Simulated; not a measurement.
**AlCo: computed property card**

AlCo:
```
CELL_PARAMETERS angstrom
      2.82258     0.00000     0.00000
      0.00000     2.82258     0.00000
      0.00000     0.00000     2.82258
ATOMIC_POSITIONS crystal
  Co 0.00000 0.00000 0.00000
  Al 0.50000 0.50000 0.50000
```

Space group Pm-3m (No. 221), CsCl type; conventional cell a = 2.823 Å, b = 2.823 Å, c = 2.823 Å, α = 90.00°, β = 90.00°, γ = 90.00°.

Method: PBEsol in a plane-wave PAW code. The cell and atoms are relaxed at this level. Other levels are named where they apply.

**Cell and energy**

| Property | Value |
|---|---|
| Volume per atom | 11.24 Å³ |
| Density | 6.34 g/cm³ |
| Formation energy from the elements (no fitted shifts) | -0.62 eV/atom |

**Electronic structure**

| Property | Result |
|---|---|
| Electronic character | metallic (no gap) |
| Density of states at the Fermi level | 0.32 states/eV per atom (mean over ±0.08 eV) |

**Magnetism**

| Item | Value |
|---|---|
| Magnetic order | non-magnetic (starting moments vanished) |

**Mechanics**

| Quantity | Value |
|---|---|
| Bulk modulus (Birch–Murnaghan fit) | 194 GPa |
| Pressure derivative B′ | 4.3 |
| Elastic constants (relaxed ions, GPa) | C11 = 305, C12 = 138, C44 = 153 |
| Mechanical stability | stable (all eigenvalues of C positive) |
| Hill bulk and shear moduli | 194 and 120 GPa |
| Young's modulus | 298 GPa |
| Poisson's ratio | 0.24 |
| Debye temperature from the elastic constants | 641 K |

**Phonons**

| Item | Result |
|---|---|
| Highest zone-centre frequency | 340 cm⁻¹ |
| Zone-centre stability | no imaginary mode at Γ |

Measured values beside these (the calculation is for a static lattice, so differences also hold thermal and zero-point effects unless the basis says static lattice):

```tsv
quantity	measured	PBEsol	basis and source
a (Å)	2.861	2.823	room temperature; as given in arXiv:1910.09660
B₀ (GPa)	162	194	room temperature; as given in arXiv:1910.09660
ΔH_f (eV/atom)	-0.54	-0.62	room temperature; 298 K; as given in Amanda Wang, Ryan Kingsbury, Matthew McDermott et al., Scientific Reports (2021), doi:10.1038/s41598-021-94550-5
```

The PBEsol relaxation kept the symmetry of its start. The workflow began spin-polarised and lost its moments. As this level gives no gap, shear constants depend on the k-mesh and smearing (Fermi–Dirac, 0.1 eV here). As this level gives no gap, phonon frequencies hold no LO–TO term and depend on the k-mesh and smearing (Fermi–Dirac, 0.1 eV here). The references are the lowest solids computed at this level, not always the standard phases.

Potentials: the later of the program's two PAW sets.
